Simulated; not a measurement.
# BSiH₂ (doublet): PBE-QIDH, RPA-PBE over a scan of the distance Si1–B2, 6-31G

How well do these functionals follow the top wave-function level for BSiH₂ (doublet) over a scan of the distance Si1–B2?

Computed with an electronic-structure code, Gaussian basis. Level: 6-31G, all electrons in the functionals, frozen cores in the correlation of double hybrids and RPA.

The runs, in order: PBE-QIDH, RPA-PBE, at 1.565 Å; 1.706 Å; 1.925 Å; 2.115 Å; 2.376 Å; 2.689 Å; 3.025 Å; 3.632 Å; 4.192 Å; 5.295 Å; 6.410 Å.

1 further run of the same task is left out (for a known fault of the program).

## Step 1: What is computed

The geometry derives from a PBE0/def2-TZVP stationary point (not a proven minimum). One bond is set to the value named and the two fragments are kept rigid.

4 atoms, charge 0, spin multiplicity 2.

Atoms are counted from 1 here; the program's logs count them from 0.

Bond lengths: Si1–B2 1.925 Å, B2–H3 1.203 Å, B2–H4 1.203 Å. Angles: Si1–B2–H3 121.5°, Si1–B2–H4 121.5°, H3–B2–H4 117.1°.

No dispersion term is added.

The geometry shown and the zero of energy belong to the point 1.925 Å. The yardstick, FCI, and other wave-function levels (R restricted, U unrestricted, valence and pair active spaces) come from earlier runs.

## Step 2: PBE-QIDH, 1.565 Å

in.yaml reads:

```yaml
crystal:
  periodic: [false, false, false]
  atoms:
    - {symbol: Si, position_ang: [0.000000, 0.000000, 0.521593]}
    - {symbol: B, position_ang: [0.000000, 0.000000, -1.043407]}
    - {symbol: H, position_ang: [0.000000, -1.025810, -1.671196]}
    - {symbol: H, position_ang: [0.000000, 1.025810, -1.671196]}
basis:
  gaussian: {orbitals: 6-31G}
magnetization: {spin_polarized: true, initial_magnetization: 1}
hamiltonian: {xc: {name: PBE-QIDH}}
correlation: {electrons: outside_noble_gas}
```

Run with:

```sh
$ dft run in.yaml --threads 1 --pin off --events-out ev --progress --plain --max-ram 4096MiB --backend cpu
```

Standard output:

```text
Functional definition: PBE-QIDH
  name "PBE-QIDH"
  cite "Brémond, Sancho-García, Pérez-Jiménez & Adamo, J. Chem. Phys. 141, 031101 (2014) doi:10.1063/1.4890314"
  cite "Perdew, Burke & Ernzerhof, Phys. Rev. Lett. 77, 3865 (1996) doi:10.1103/PhysRevLett.77.3865"
  parameter a = 3^(-1/3)
  parameter c = 1/3
  exchange = (1 - a)*pbe_x + a*exact_x
  correlation = (1 - c)*pbe_c + c*(mp2_os + mp2_ss)
330 factors; integrals over basis functions are off by at most 2.5e-4 eV
mean field evaluation 1: about -8568.2829 eV, gradient 1.7e1 eV
mean field evaluation 2: about -8568.2847 eV, gradient 1.6e1 eV
mean field evaluation 4: about -8570.3797 eV, gradient 1.3e0 eV
mean field evaluation 8: about -8570.4302 eV, gradient 1.1e-1 eV
mean field evaluation 16: about -8570.4314 eV, gradient 1.3e-4 eV
mean field evaluation 32: about -8570.9691 eV, gradient 1.5e-3 eV
mean field -8570.96909184 eV, -314.9773045136 hartree, gradient 3.6e-6 eV, S^2 0.753083; 5 other end points of the search recorded, 0 dependent functions left out
6 core orbitals not correlated: weight in the atoms' cores, before any rotation towards them, 1.000 or more for the frozen orbitals, at most 0.000 for the correlated occupied ones
reference -8570.96909970 eV, -314.9773048024 hartree; 5, 4 occupied and 15, 16 virtual orbitals, 330 factors
second order -2.73771464 eV of doubles, -0.00000000 eV of singles
Total energy: -8571.88167125 eV, -315.0108411883 hartree
```

Run time: 1.4 s. Hardware: 1 thread of AMD EPYC 7R13, shared host.

From the report: ⟨S²⟩ of the determinant 0.753 (pure doublet: 0.75).

## Step 3: PBE-QIDH, 1.706 Å

in.yaml reads:

```yaml
crystal:
  periodic: [false, false, false]
  atoms:
    - {symbol: Si, position_ang: [0.000000, 0.000000, 0.565800]}
    - {symbol: B, position_ang: [0.000000, 0.000000, -1.140200]}
    - {symbol: H, position_ang: [0.000000, -1.025810, -1.767989]}
    - {symbol: H, position_ang: [0.000000, 1.025810, -1.767989]}
basis:
  gaussian: {orbitals: 6-31G}
magnetization: {spin_polarized: true, initial_magnetization: 1}
hamiltonian: {xc: {name: PBE-QIDH}}
correlation: {electrons: outside_noble_gas}
```

Launched as before.

Standard output, shortened:

```text
Functional definition: PBE-QIDH
  name "PBE-QIDH"
  cite "Brémond, Sancho-García, Pérez-Jiménez & Adamo, J. Chem. Phys. 141, 031101 (2014) doi:10.1063/1.4890314"
  cite "Perdew, Burke & Ernzerhof, Phys. Rev. Lett. 77, 3865 (1996) doi:10.1103/PhysRevLett.77.3865"
[...]
330 factors; integrals over basis functions are off by at most 2.5e-4 eV
[...]
mean field -8572.44849959 eV, -315.0316717458 hartree, gradient 2.7e-6 eV, S^2 0.752626; 4 other end points of the search recorded, 0 dependent functions left out
6 core orbitals not correlated: weight in the atoms' cores, before any rotation towards them, 1.000 or more for the frozen orbitals, at most 0.000 for the correlated occupied ones
reference -8572.44850756 eV, -315.0316720384 hartree; 5, 4 occupied and 15, 16 virtual orbitals, 330 factors
second order -2.71249589 eV of doubles, -0.00000000 eV of singles
Total energy: -8573.35267285 eV, -315.0648995002 hartree
```

Wall time 0.84 s (1 thread of AMD EPYC 7R13, shared host).

From the report: ⟨S²⟩ of the determinant 0.753 (pure doublet: 0.75).

## Step 4: PBE-QIDH, 1.925 Å

in.yaml reads:

```yaml
crystal:
  periodic: [false, false, false]
  atoms:
    - {symbol: Si, position_ang: [0.000000, 0.000000, 0.634524]}
    - {symbol: B, position_ang: [0.000000, 0.000000, -1.290679]}
    - {symbol: H, position_ang: [0.000000, -1.025810, -1.918468]}
    - {symbol: H, position_ang: [0.000000, 1.025810, -1.918468]}
basis:
  gaussian: {orbitals: 6-31G}
magnetization: {spin_polarized: true, initial_magnetization: 1}
hamiltonian: {xc: {name: PBE-QIDH}}
correlation: {electrons: outside_noble_gas}
```

The command is unchanged.

Standard output, shortened:

```text
Functional definition: PBE-QIDH
  name "PBE-QIDH"
  cite "Brémond, Sancho-García, Pérez-Jiménez & Adamo, J. Chem. Phys. 141, 031101 (2014) doi:10.1063/1.4890314"
  cite "Perdew, Burke & Ernzerhof, Phys. Rev. Lett. 77, 3865 (1996) doi:10.1103/PhysRevLett.77.3865"
[...]
330 factors; integrals over basis functions are off by at most 2.6e-4 eV
[...]
mean field -8573.19119760 eV, -315.0589653941 hartree, gradient 4.4e-6 eV, S^2 0.751996; 6 other end points of the search recorded, 0 dependent functions left out
6 core orbitals not correlated: weight in the atoms' cores, before any rotation towards them, 1.000 or more for the frozen orbitals, at most 0.000 for the correlated occupied ones
reference -8573.19120578 eV, -315.0589656946 hartree; 5, 4 occupied and 15, 16 virtual orbitals, 330 factors
second order -2.66799372 eV of doubles, -0.00000000 eV of singles
Total energy: -8574.08053702 eV, -315.0916480149 hartree
```

Wall time 0.94 s (1 thread of AMD EPYC 7R13, shared host).

From the report: ⟨S²⟩ of the determinant 0.752 (pure doublet: 0.75).

## Step 5: PBE-QIDH, 2.115 Å

in.yaml reads:

```yaml
crystal:
  periodic: [false, false, false]
  atoms:
    - {symbol: Si, position_ang: [0.000000, 0.000000, 0.694029]}
    - {symbol: B, position_ang: [0.000000, 0.000000, -1.420971]}
    - {symbol: H, position_ang: [0.000000, -1.025810, -2.048760]}
    - {symbol: H, position_ang: [0.000000, 1.025810, -2.048760]}
basis:
  gaussian: {orbitals: 6-31G}
magnetization: {spin_polarized: true, initial_magnetization: 1}
hamiltonian: {xc: {name: PBE-QIDH}}
correlation: {electrons: outside_noble_gas}
```

Launched as before.

Standard output, shortened:

```text
Functional definition: PBE-QIDH
  name "PBE-QIDH"
  cite "Brémond, Sancho-García, Pérez-Jiménez & Adamo, J. Chem. Phys. 141, 031101 (2014) doi:10.1063/1.4890314"
  cite "Perdew, Burke & Ernzerhof, Phys. Rev. Lett. 77, 3865 (1996) doi:10.1103/PhysRevLett.77.3865"
[...]
330 factors; integrals over basis functions are off by at most 2.6e-4 eV
[...]
mean field -8573.09798469 eV, -315.0555398829 hartree, gradient 3.4e-6 eV, S^2 0.751704; 4 other end points of the search recorded, 0 dependent functions left out
6 core orbitals not correlated: weight in the atoms' cores, before any rotation towards them, 1.000 or more for the frozen orbitals, at most 0.000 for the correlated occupied ones
reference -8573.09799307 eV, -315.0555401907 hartree; 5, 4 occupied and 15, 16 virtual orbitals, 330 factors
second order -2.62877140 eV of doubles, -0.00000000 eV of singles
Total energy: -8573.97425020 eV, -315.0877420464 hartree
```

It took 0.81 s on 1 thread of AMD EPYC 7R13, shared host.

From the report: ⟨S²⟩ of the determinant 0.752 (pure doublet: 0.75).

From 1.925 Å: +10.3 kJ/mol.

## Step 6: PBE-QIDH, 2.376 Å

in.yaml reads:

```yaml
crystal:
  periodic: [false, false, false]
  atoms:
    - {symbol: Si, position_ang: [0.000000, 0.000000, 0.775858]}
    - {symbol: B, position_ang: [0.000000, 0.000000, -1.600142]}
    - {symbol: H, position_ang: [0.000000, -1.025810, -2.227931]}
    - {symbol: H, position_ang: [0.000000, 1.025810, -2.227931]}
basis:
  gaussian: {orbitals: 6-31G}
magnetization: {spin_polarized: true, initial_magnetization: 1}
hamiltonian: {xc: {name: PBE-QIDH}}
correlation: {electrons: outside_noble_gas}
```

The command is unchanged.

Standard output, shortened:

```text
Functional definition: PBE-QIDH
  name "PBE-QIDH"
  cite "Brémond, Sancho-García, Pérez-Jiménez & Adamo, J. Chem. Phys. 141, 031101 (2014) doi:10.1063/1.4890314"
  cite "Perdew, Burke & Ernzerhof, Phys. Rev. Lett. 77, 3865 (1996) doi:10.1103/PhysRevLett.77.3865"
[...]
330 factors; integrals over basis functions are off by at most 2.6e-4 eV
[...]
mean field -8572.55404566 eV, -315.0355504923 hartree, gradient 6.0e-6 eV, S^2 0.752407; 4 other end points of the search recorded, 0 dependent functions left out
6 core orbitals not correlated: weight in the atoms' cores, before any rotation towards them, 1.000 or more for the frozen orbitals, at most 0.000 for the correlated occupied ones
reference -8572.55405443 eV, -315.0355508144 hartree; 5, 4 occupied and 15, 16 virtual orbitals, 330 factors
second order -2.59548248 eV of doubles, -0.00000000 eV of singles
Total energy: -8573.41921526 eV, -315.0673448884 hartree
```

It took 0.81 s on 1 thread of AMD EPYC 7R13, shared host.

From the report: ⟨S²⟩ of the determinant 0.752 (pure doublet: 0.75).

From 1.925 Å: +63.8 kJ/mol.

## Step 7: PBE-QIDH, 2.689 Å

in.yaml reads:

```yaml
crystal:
  periodic: [false, false, false]
  atoms:
    - {symbol: Si, position_ang: [0.000000, 0.000000, 0.873990]}
    - {symbol: B, position_ang: [0.000000, 0.000000, -1.815010]}
    - {symbol: H, position_ang: [0.000000, -1.025810, -2.442799]}
    - {symbol: H, position_ang: [0.000000, 1.025810, -2.442799]}
basis:
  gaussian: {orbitals: 6-31G}
magnetization: {spin_polarized: true, initial_magnetization: 1}
hamiltonian: {xc: {name: PBE-QIDH}}
correlation: {electrons: outside_noble_gas}
```

The command is unchanged.

Standard output, shortened:

```text
Functional definition: PBE-QIDH
  name "PBE-QIDH"
  cite "Brémond, Sancho-García, Pérez-Jiménez & Adamo, J. Chem. Phys. 141, 031101 (2014) doi:10.1063/1.4890314"
  cite "Perdew, Burke & Ernzerhof, Phys. Rev. Lett. 77, 3865 (1996) doi:10.1103/PhysRevLett.77.3865"
[...]
330 factors; integrals over basis functions are off by at most 2.7e-4 eV
[...]
mean field -8571.73946358 eV, -315.0056151528 hartree, gradient 6.5e-6 eV, S^2 0.773130; 6 other end points of the search recorded, 0 dependent functions left out
6 core orbitals not correlated: weight in the atoms' cores, before any rotation towards them, 1.000 or more for the frozen orbitals, at most 0.000 for the correlated occupied ones
reference -8571.73947250 eV, -315.0056154809 hartree; 5, 4 occupied and 15, 16 virtual orbitals, 330 factors
second order -2.59247657 eV of doubles, -0.00000000 eV of singles
Total energy: -8572.60363136 eV, -315.0373727331 hartree
```

It took 1.1 s on 1 thread of AMD EPYC 7R13, shared host.

From the report: ⟨S²⟩ of the determinant 0.773 (pure doublet: 0.75).

From 1.925 Å: +142.5 kJ/mol.

## Step 8: PBE-QIDH, 3.025 Å

in.yaml reads:

```yaml
crystal:
  periodic: [false, false, false]
  atoms:
    - {symbol: Si, position_ang: [0.000000, 0.000000, 0.979333]}
    - {symbol: B, position_ang: [0.000000, 0.000000, -2.045667]}
    - {symbol: H, position_ang: [0.000000, -1.025810, -2.673456]}
    - {symbol: H, position_ang: [0.000000, 1.025810, -2.673456]}
basis:
  gaussian: {orbitals: 6-31G}
magnetization: {spin_polarized: true, initial_magnetization: 1}
hamiltonian: {xc: {name: PBE-QIDH}}
correlation: {electrons: outside_noble_gas}
```

Launched as before.

Standard output, shortened:

```text
Functional definition: PBE-QIDH
  name "PBE-QIDH"
  cite "Brémond, Sancho-García, Pérez-Jiménez & Adamo, J. Chem. Phys. 141, 031101 (2014) doi:10.1063/1.4890314"
  cite "Perdew, Burke & Ernzerhof, Phys. Rev. Lett. 77, 3865 (1996) doi:10.1103/PhysRevLett.77.3865"
[...]
330 factors; integrals over basis functions are off by at most 2.7e-4 eV
[...]
mean field -8571.02565986 eV, -314.9793833501 hartree, gradient 2.8e-6 eV, S^2 1.140798; 7 other end points of the search recorded, 0 dependent functions left out
6 core orbitals not correlated: weight in the atoms' cores, before any rotation towards them, 1.000 or more for the frozen orbitals, at most 0.000 for the correlated occupied ones
reference -8571.02566930 eV, -314.9793836967 hartree; 5, 4 occupied and 15, 16 virtual orbitals, 330 factors
second order -2.19244136 eV of doubles, -0.00000000 eV of singles
Total energy: -8571.75648308 eV, -315.0062406081 hartree
```

Run time: 1.9 s. Hardware: 1 thread of AMD EPYC 7R13, shared host.

From the report: ⟨S²⟩ of the determinant 1.141 (pure doublet: 0.75).

From 1.925 Å: +224.2 kJ/mol.

## Step 9: PBE-QIDH, 3.632 Å

in.yaml reads:

```yaml
crystal:
  periodic: [false, false, false]
  atoms:
    - {symbol: Si, position_ang: [0.000000, 0.000000, 1.169640]}
    - {symbol: B, position_ang: [0.000000, 0.000000, -2.462360]}
    - {symbol: H, position_ang: [0.000000, -1.025810, -3.090149]}
    - {symbol: H, position_ang: [0.000000, 1.025810, -3.090149]}
basis:
  gaussian: {orbitals: 6-31G}
magnetization: {spin_polarized: true, initial_magnetization: 1}
hamiltonian: {xc: {name: PBE-QIDH}}
correlation: {electrons: outside_noble_gas}
```

Launched as before.

Standard output, shortened:

```text
Functional definition: PBE-QIDH
  name "PBE-QIDH"
  cite "Brémond, Sancho-García, Pérez-Jiménez & Adamo, J. Chem. Phys. 141, 031101 (2014) doi:10.1063/1.4890314"
  cite "Perdew, Burke & Ernzerhof, Phys. Rev. Lett. 77, 3865 (1996) doi:10.1103/PhysRevLett.77.3865"
[...]
330 factors; integrals over basis functions are off by at most 2.7e-4 eV
[...]
mean field -8570.53931436 eV, -314.9615104824 hartree, gradient 1.9e-8 eV, S^2 1.596641; 16 other end points of the search recorded, 0 dependent functions left out
6 core orbitals not correlated: weight in the atoms' cores, before any rotation towards them, 1.000 or more for the frozen orbitals, at most 0.000 for the correlated occupied ones
reference -8570.53932468 eV, -314.9615108617 hartree; 5, 4 occupied and 15, 16 virtual orbitals, 330 factors
second order -1.77981881 eV of doubles, -0.00000000 eV of singles
Total energy: -8571.13259761 eV, -314.9833132400 hartree
```

Run time: 7 s. Hardware: 1 thread of AMD EPYC 7R13, shared host.

From the report: ⟨S²⟩ of the determinant 1.597 (pure doublet: 0.75). The determinant is far from a pure spin state, so its energy mixes those of several spin states (harmless only where they are near-degenerate, as at dissociation).

From 1.925 Å: +284.4 kJ/mol.

## Step 10: PBE-QIDH, 4.192 Å

in.yaml reads:

```yaml
crystal:
  periodic: [false, false, false]
  atoms:
    - {symbol: Si, position_ang: [0.000000, 0.000000, 1.345212]}
    - {symbol: B, position_ang: [0.000000, 0.000000, -2.846788]}
    - {symbol: H, position_ang: [0.000000, -1.025810, -3.474577]}
    - {symbol: H, position_ang: [0.000000, 1.025810, -3.474577]}
basis:
  gaussian: {orbitals: 6-31G}
magnetization: {spin_polarized: true, initial_magnetization: 1}
hamiltonian: {xc: {name: PBE-QIDH}}
correlation: {electrons: outside_noble_gas}
```

Same command.

Standard output, shortened:

```text
Functional definition: PBE-QIDH
  name "PBE-QIDH"
  cite "Brémond, Sancho-García, Pérez-Jiménez & Adamo, J. Chem. Phys. 141, 031101 (2014) doi:10.1063/1.4890314"
  cite "Perdew, Burke & Ernzerhof, Phys. Rev. Lett. 77, 3865 (1996) doi:10.1103/PhysRevLett.77.3865"
[...]
330 factors; integrals over basis functions are off by at most 2.7e-4 eV
[...]
mean field -8570.42732452 eV, -314.9573949320 hartree, gradient 4.2e-10 eV, S^2 1.751283; 11 other end points of the search recorded, 0 dependent functions left out
6 core orbitals not correlated: weight in the atoms' cores, before any rotation towards them, 1.000 or more for the frozen orbitals, at most 0.000 for the correlated occupied ones
reference -8570.42733548 eV, -314.9573953347 hartree; 5, 4 occupied and 15, 16 virtual orbitals, 330 factors
second order -1.69194241 eV of doubles, -0.00000000 eV of singles
Total energy: -8570.99131629 eV, -314.9781212469 hartree
```

Wall time 10 s (1 thread of AMD EPYC 7R13, shared host).

From the report: ⟨S²⟩ of the determinant 1.751 (pure doublet: 0.75). The determinant is far from a pure spin state, so its energy mixes those of several spin states (harmless only where they are near-degenerate, as at dissociation).

From 1.925 Å: +298.1 kJ/mol.

## Step 11: PBE-QIDH, 5.295 Å

in.yaml reads:

```yaml
crystal:
  periodic: [false, false, false]
  atoms:
    - {symbol: Si, position_ang: [0.000000, 0.000000, 4.285144]}
    - {symbol: B, position_ang: [0.000000, 0.000000, -1.009856]}
    - {symbol: H, position_ang: [0.000000, -1.025810, -1.637645]}
    - {symbol: H, position_ang: [0.000000, 1.025810, -1.637645]}
basis:
  gaussian: {orbitals: 6-31G}
magnetization: {spin_polarized: true, initial_magnetization: 1}
hamiltonian: {xc: {name: PBE-QIDH}}
correlation: {electrons: outside_noble_gas}
```

Same command.

Standard output, shortened:

```text
Functional definition: PBE-QIDH
  name "PBE-QIDH"
  cite "Brémond, Sancho-García, Pérez-Jiménez & Adamo, J. Chem. Phys. 141, 031101 (2014) doi:10.1063/1.4890314"
  cite "Perdew, Burke & Ernzerhof, Phys. Rev. Lett. 77, 3865 (1996) doi:10.1103/PhysRevLett.77.3865"
[...]
330 factors; integrals over basis functions are off by at most 2.7e-4 eV
[...]
mean field -8570.38153832 eV, -314.9557123201 hartree, gradient 6.1e-9 eV, S^2 1.751111; 9 other end points of the search recorded, 0 dependent functions left out
6 core orbitals not correlated: weight in the atoms' cores, before any rotation towards them, 1.000 or more for the frozen orbitals, at most 0.000 for the correlated occupied ones
reference -8570.38154981 eV, -314.9557127424 hartree; 5, 4 occupied and 15, 16 virtual orbitals, 330 factors
second order -1.67410206 eV of doubles, -0.00000000 eV of singles
Total energy: -8570.93958384 eV, -314.9762201144 hartree
```

Wall time 6.5 s (1 thread of AMD EPYC 7R13, shared host).

From the report: ⟨S²⟩ of the determinant 1.751 (pure doublet: 0.75). The determinant is far from a pure spin state, so its energy mixes those of several spin states (harmless only where they are near-degenerate, as at dissociation).

From 1.925 Å: +303.1 kJ/mol.

## Step 12: PBE-QIDH, 6.410 Å

in.yaml reads:

```yaml
crystal:
  periodic: [false, false, false]
  atoms:
    - {symbol: Si, position_ang: [0.000000, 0.000000, 5.121394]}
    - {symbol: B, position_ang: [0.000000, 0.000000, -1.288606]}
    - {symbol: H, position_ang: [0.000000, -1.025810, -1.916394]}
    - {symbol: H, position_ang: [0.000000, 1.025810, -1.916394]}
basis:
  gaussian: {orbitals: 6-31G}
magnetization: {spin_polarized: true, initial_magnetization: 1}
hamiltonian: {xc: {name: PBE-QIDH}}
correlation: {electrons: outside_noble_gas}
```

Launched as before.

Standard output, shortened:

```text
Functional definition: PBE-QIDH
  name "PBE-QIDH"
  cite "Brémond, Sancho-García, Pérez-Jiménez & Adamo, J. Chem. Phys. 141, 031101 (2014) doi:10.1063/1.4890314"
  cite "Perdew, Burke & Ernzerhof, Phys. Rev. Lett. 77, 3865 (1996) doi:10.1103/PhysRevLett.77.3865"
[...]
330 factors; integrals over basis functions are off by at most 2.7e-4 eV
[...]
mean field -8570.37112662 eV, -314.9553296971 hartree, gradient 6.1e-10 eV, S^2 1.751109; 9 other end points of the search recorded, 0 dependent functions left out
6 core orbitals not correlated: weight in the atoms' cores, before any rotation towards them, 1.000 or more for the frozen orbitals, at most 0.000 for the correlated occupied ones
reference -8570.37113932 eV, -314.9553301637 hartree; 5, 4 occupied and 15, 16 virtual orbitals, 330 factors
second order -1.67113849 eV of doubles, -0.00000000 eV of singles
Total energy: -8570.92818548 eV, -314.9758012326 hartree
```

Wall time 9.5 s (1 thread of AMD EPYC 7R13, shared host).

From the report: ⟨S²⟩ of the determinant 1.751 (pure doublet: 0.75). The determinant is far from a pure spin state, so its energy mixes those of several spin states (harmless only where they are near-degenerate, as at dissociation).

From 1.925 Å: +304.2 kJ/mol.

## Step 13: RPA-PBE, 1.565 Å

in.yaml reads:

```yaml
crystal:
  periodic: [false, false, false]
  atoms:
    - {symbol: Si, position_ang: [0.000000, 0.000000, 0.521593]}
    - {symbol: B, position_ang: [0.000000, 0.000000, -1.043407]}
    - {symbol: H, position_ang: [0.000000, -1.025810, -1.671196]}
    - {symbol: H, position_ang: [0.000000, 1.025810, -1.671196]}
basis:
  gaussian: {orbitals: 6-31G}
magnetization: {spin_polarized: true, initial_magnetization: 1}
hamiltonian: {xc: {name: PBE}}
correlation: {method: rpa, electrons: outside_noble_gas}
```

Same command.

Standard output, shortened:

```text
Functional definition: PBE
  name "PBE"
  cite "Perdew, Burke & Ernzerhof, Phys. Rev. Lett. 77, 3865 (1996) doi:10.1103/PhysRevLett.77.3865"
  parent pbe
[...]
330 factors; integrals over basis functions are off by at most 2.5e-4 eV
[...]
mean field -8574.79192738 eV, -315.1177911285 hartree, gradient 2.3e-6 eV, S^2 0.751799; 10 other end points of the search recorded, 0 dependent functions left out
6 core orbitals not correlated: weight in the atoms' cores, before any rotation towards them, 1.000 or more for the frozen orbitals, at most 0.000 for the correlated occupied ones
reference -8558.99661746 eV, -314.5373241954 hartree; 5, 4 occupied and 15, 16 virtual orbitals, 330 factors
Total energy: -8564.19963049 eV, -314.7285313975 hartree
```

Run time: 2.6 s. Hardware: 1 thread of AMD EPYC 7R13, shared host.

From the report: ⟨S²⟩ of the determinant 0.752 (pure doublet: 0.75).

(Continued in part 2 of 2.)
